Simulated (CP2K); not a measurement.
# PBE/6-311+G(d,p) run of C3H4O (cyclopropanone)

We compute the energy of C3H4O (cyclopropanone). 

The calculation is run with CP2K 2026.2.

3 further runs of the same task are left out: 3 that didn't finish.

## (1) The structure to begin with

C3H4O: 8 atoms, total charge 0, spin state singlet. SMILES: `O=C1CC1`. The coordinates come from a PBE0-D4/def2-TZVP relaxation.

Bond lengths: O1–C2 1.191 Å, C2–C3 1.461 Å, C2–C4 1.461 Å, C3–C4 1.559 Å, C3–H5 1.085 Å, C3–H6 1.085 Å, C4–H7 1.085 Å, C4–H8 1.085 Å. Some angles: O1–C2–C3 147.8°, O1–C2–C4 147.8°, C3–C2–C4 64.5°, C2–C3–C4 57.8°, C2–C4–C3 57.8°, C2–C3–H5 118.8°, C2–C3–H6 118.8°, C4–C3–H5 117.6°, C4–C3–H6 117.6°, C2–C4–H7 118.8°.

## (2) The energy at PBE/6-311+G(d,p)

gas.inp reads:

```
&GLOBAL
  PROJECT gas
  RUN_TYPE ENERGY
  PRINT_LEVEL MEDIUM
&END GLOBAL

&FORCE_EVAL
  METHOD QS
  &DFT
    BASIS_SET_FILE_NAME ./6_311pgss.basis
    POTENTIAL_FILE_NAME POTENTIAL
    &QS
      METHOD GAPW
      EPS_DEFAULT 1.0E-10
    &END QS
    &MGRID
      CUTOFF 280
      REL_CUTOFF 50
      NGRIDS 4
    &END MGRID
    &POISSON
      PERIODIC NONE
      POISSON_SOLVER MULTIPOLE
    &END POISSON
    &SCF
      SCF_GUESS ATOMIC
      EPS_SCF 1.0E-06
      MAX_SCF 30
      &OT
        MINIMIZER DIIS
        PRECONDITIONER FULL_ALL
      &END OT
      &OUTER_SCF
        EPS_SCF 1.0E-06
        MAX_SCF 5
      &END OUTER_SCF
    &END SCF
    &XC
      &XC_FUNCTIONAL
        &GGA_X_PBE
        &END GGA_X_PBE
        &GGA_C_PBE
        &END GGA_C_PBE
      &END XC_FUNCTIONAL
    &END XC
    &PRINT
      &MOMENTS
        PERIODIC F
        REFERENCE COM
        MAX_MOMENT 1
      &END MOMENTS
      &MO_CUBES
        NLUMO 5
        NHOMO -1
        WRITE_CUBE F
      &END MO_CUBES
      &LOWDIN ON
      &END LOWDIN
      &HIRSHFELD OFF
      &END HIRSHFELD
    &END PRINT
  &END DFT
  &SUBSYS
    &CELL
      ABC 11.7 11.5 10.8
      PERIODIC NONE
    &END CELL
    &COORD
      O     -1.866360     0.508710     0.864370
      C     -0.817550     0.222830     0.378650
      C      0.531030     0.648400     0.010540
      C      0.011210    -0.796200    -0.261680
      H      0.656030     1.307070    -0.842670
      H      1.269970     0.777560     0.794590
      H     -0.199200    -1.069440    -1.290510
      H      0.414850    -1.598930     0.346710
    &END COORD
    &TOPOLOGY
      &CENTER_COORDINATES
      &END CENTER_COORDINATES
    &END TOPOLOGY
    &KIND O
      BASIS_SET 6-311pGss
      POTENTIAL ALL
      LEBEDEV_GRID 194
      RADIAL_GRID 100
    &END KIND
    &KIND C
      BASIS_SET 6-311pGss
      POTENTIAL ALL
      LEBEDEV_GRID 194
      RADIAL_GRID 100
    &END KIND
    &KIND H
      BASIS_SET 6-311pGss
      POTENTIAL ALL
      LEBEDEV_GRID 194
      RADIAL_GRID 100
    &END KIND
  &END SUBSYS
&END FORCE_EVAL
```

Launch:

```console
$ OMP_NUM_THREADS=1 cp2k.psmp -i gas.inp -o gas.out
```

**Question.** What will come out? Wanted: total energy; dipole moment; HOMO energy; LUMO energy; HOMO–LUMO gap.

Computed results:

At PBE/6-311+G**:

| quantity | value |
| --- | --- |
| total energy | -191.70745 Eh |
| dipole moment | 2.89 D |
| HOMO energy | -5.54 eV |
| LUMO energy | -2.14 eV |
| HOMO–LUMO gap | 3.41 eV |

In words: Experiment gives 2.67 D for the dipole moment (NIST CCCBDB), so the computed value is 0.22 D (8 %) too high.

**Sources of the measured values.**

NIST CCCBDB quotes, for the gas: dipole moment 2.67 D.

Cost: the CP2K run behind this (8 atoms in its input) took 38 s (wall time) on one thread of Arm Neoverse V1. The host was shared with other jobs, which can slow a run.
